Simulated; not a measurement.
In the unnamed program at the r²SCAN level (PAW), Ta₂C in the trigonal phase (P-3m1; Ta on 2d, C on 1a) relaxes to a = 3.110 Å, c = 4.943 Å. C has 6 nearest neighbours from 2.19 Å (octahedral). Against the elements it lies at -0.70 eV/atom, with no fitted shifts.

Electronic character: metallic (no gap). Gap from r²SCAN with spin–orbit coupling: none (metallic).

An equation-of-state fit gives a bulk modulus of 273 GPa. Bader charges are Ta +1.00, C -2.01 e.

Measured, for comparison: ΔH_f (eV/atom) -0.72 [room temperature; 298 K; as given in Amanda Wang, Ryan Kingsbury, Matthew McDermott et al., Scientific Reports (2021), doi:10.1038/s41598-021-94550-5] against -0.70. The calculation is for a static lattice.

The workflow started from an entry of the Crystallography Open Database (COD, 293 K). Its standing as an ambient phase is unchecked. The r²SCAN relaxation kept the symmetry of its start; its stability against distortions is not shown here. The run is not spin-polarised. The references are the lowest solids computed at this level, not always the standard phases. Spin–orbit coupling is left out wherever it is not named.

Potentials: the later of the program's two PAW sets.
